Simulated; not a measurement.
# AlLiH2 (singlet): from Hartree-Fock to the top rungs at distance Al1–Li2 = 4.166 Å, 6-31G, part 2 of 2

Gaussian basis; 6-31G, core rule «outside noble gas», up to 6 orbitals frozen. The steps go on from the part before.

## (12) CASSCF and NEVPT2, 2 electrons in 2 orbitals

Contents of in.yaml:

```yaml
crystal:
  periodic: [false, false, false]
  atoms:
    - {symbol: Al, position_ang: [0.000000, 0.000000, 0.751181]}
    - {symbol: Li, position_ang: [0.000000, 0.000000, -3.414819]}
    - {symbol: H, position_ang: [0.000000, 1.307862, 1.703590]}
    - {symbol: H, position_ang: [0.000000, -1.307862, 1.703590]}
basis:
  gaussian: {orbitals: 6-31G}
correlation: {method: sc_nevpt2, electrons: outside_noble_gas, active_space: {window: {electrons: 2, orbitals: 2}}}
```

The run is started by

```bash
$ dft run in.yaml --threads 1 --pin off --events-out ev --progress --plain --max-ram 2393MiB
```

The log of the run:

```text
Functional definition: HF
  name "HF"
  cite "Fock, Z. Phys. 61, 126 (1930) doi:10.1007/BF01340294"
  parent pbe
  exchange = exact_x
  correlation = 0
328 factors; integrals over basis functions are off by at most 1.5e-4 eV
mean field evaluation 1: about -6813.3980 eV, gradient 6.7e0 eV
mean field evaluation 2: about -6813.4011 eV, gradient 6.7e0 eV
mean field evaluation 4: about -6813.9321 eV, gradient 5.5e-1 eV
mean field evaluation 8: about -6813.9362 eV, gradient 3.6e-4 eV
mean field evaluation 16: about -6808.9788 eV, gradient 2.2e-3 eV
mean field evaluation 32: about -6808.9788 eV, gradient 2.6e-3 eV
mean field -6813.93619207 eV, -250.4075364067 hartree, gradient 1.8e-6 eV, S^2 0.000000; 3 other end points of the search recorded, 0 dependent functions left out; unrestricted orbitals would lower it
reference -6813.93619207 eV, -250.4075364067 hartree; 9, 9 occupied and 17, 17 virtual orbitals, 328 factors
state -6814.62281124 eV, -250.4327691960 hartree
state -6814.62281124 eV, -250.4327691960 hartree; corrected -6815.49873777 eV, -250.4649589019 hartree
Total energy: -6815.49873777 eV, -250.4649589019 hartree
```

It took 0.27 s on 1 thread of AMD EPYC 9B14, shared host.

From the report: 4 determinants; active occupations 1.73, 0.27.

## (13) Full CI

Edit in.yaml of step 12 so:

```diff
@@ -9,2 +9,2 @@
   gaussian: {orbitals: 6-31G}
-correlation: {method: sc_nevpt2, electrons: outside_noble_gas, active_space: {window: {electrons: 2, orbitals: 2}}}
+correlation: {method: fci, electrons: outside_noble_gas}
```

The command is unchanged.

The log of the run (excerpt; [...] marks lines left out):

```text
Functional definition: HF
  name "HF"
  cite "Fock, Z. Phys. 61, 126 (1930) doi:10.1007/BF01340294"
  parent pbe
[...]
543 factors; integrals over basis functions are off by at most 1.1e-7 eV
[...]
mean field -6813.93625925 eV, -250.4075388755 hartree, gradient 2.0e-6 eV, S^2 0.000000; 3 other end points of the search recorded, 0 dependent functions left out; unrestricted orbitals would lower it
6 core orbitals not correlated: weight in the atoms' cores, before any rotation towards them, 1.000 or more for the frozen orbitals, at most 0.000 for the correlated occupied ones
reference -6813.93625925 eV, -250.4075388755 hartree; 3, 3 occupied and 17, 17 virtual orbitals, 543 factors
state -6815.94805257 eV, -250.4814709166 hartree
Total energy: -6815.94805257 eV, -250.4814709166 hartree
```

Run time: 1.3 s. Hardware: 1 thread of AMD EPYC 9B14, shared host.

From the report: 332,312 determinants, symmetry A1.

## (14) Natural occupations

Natural occupations of the FCI state about the gap (report; correlated orbitals 1 to 10): 1.967, 1.958, 1.748, 0.234, 0.029, 0.027, 0.017, 0.006, 0.005, 0.003. The count of effectively unpaired electrons, Σ n²(2 − n)², is 0.38; a single determinant of this spin has 0.

## (15) All levels against the top one

The yardstick is full CI for this spin, exact in this basis with these frozen cores. Rows without a time come out of other runs: HF, MP2 and CCSD of CCSD(T), CCSDT of CCSDT(Q), CASSCF and MRCISD of the multireference runs. The times of RCCSD(T), UCCSD(T) include forces.

Differences are taken before rounding.

| method | energy from the lowest RHF (meV) | from FCI (meV) | time |
| --- | --- | --- | --- |
| RHF | 0.0 | +2011.9 |  |
| UHF | -444.0 | +1567.9 |  |
| RMP2 | -1268.0 | +743.8 |  |
| UMP2 | -1331.7 | +680.2 |  |
| CISD | -1808.4 | +203.5 | 0.24 s |
| RCCSD | -1936.5 | +75.4 |  |
| UCCSD | -1923.2 | +88.7 |  |
| RCCSD(T) | -1987.0 | +24.8 | 0.39 s |
| UCCSD(T) | -1969.8 | +42.0 | 1.2 s |
| BCCD(T) | -1985.1 | +26.8 | 0.33 s |
| RCCSDT | -2006.0 | +5.9 |  |
| UCCSDT | -2005.4 | +6.4 |  |
| RCCSDT(Q) | -2010.6 | +1.3 | 0.6 s |
| UCCSDT(Q) | -2010.2 | +1.7 | 3.2 s |
| RCCSDTQ | -2011.8 | +0.1 | 2.4 s |
| UCCSDTQ | -2011.6 | +0.2 | 17 s |
| CASSCF pair | -686.6 | +1325.2 |  |
| NEVPT2 pair | -1562.5 | +449.3 | 0.27 s |
| MRCISD pair | -1950.7 | +61.2 |  |
| MRCISD+Q pair | -2010.5 | +1.3 | 0.36 s |
| FCI | -2011.9 | 0 | 1.3 s |

Among the levels timed on like hardware and quicker than the yardstick, those that no quicker one beats, quickest first: CISD (0.24 s, +203.5 meV); BCCD(T) (0.33 s, +26.8 meV); MRCISD+Q pair (0.36 s, +1.3 meV); RCCSDT(Q) (0.6 s, +1.3 meV). Runs this short are mostly start-up, so their order is noise.

## (16) What came out

The summary covers parts 1 to 2.

```
                         quantity                                                                                               value
          FCI from the RHF energy                                                                                          -2.0119 eV
                    RMP2 from FCI                                                                                          +743.8 meV
                    UMP2 from FCI                                                                                          +680.2 meV
                   RCCSD from FCI                                                                                           +75.4 meV
                RCCSD(T) from FCI                                                                                           +24.8 meV
                UCCSD(T) from FCI                                                                                           +42.0 meV
               RCCSDT(Q) from FCI                                                                                            +1.3 meV
               UCCSDT(Q) from FCI                                                                                            +1.7 meV
             NEVPT2 pair from FCI                                                                                          +449.3 meV
           MRCISD+Q pair from FCI                                                                                            +1.3 meV
levels within 1 kcal/mol (43 meV)  RCCSD(T), UCCSD(T), BCCD(T), RCCSDT, UCCSDT, RCCSDT(Q), UCCSDT(Q), RCCSDTQ, UCCSDTQ, MRCISD+Q pair
                    T1 diagnostic                                                                                               0.054
   effectively unpaired electrons                                                                                                0.38
```

In words: RCCSD(T) lands +24.8 meV from the yardstick (1.2 % of the correlation energy). The occupations show some static correlation. Of the multireference levels listed MRCISD+Q pair comes nearest in total energy (+1.3 meV), which doesn't show that its space is the better one. These misses are within one basis, not against nature.
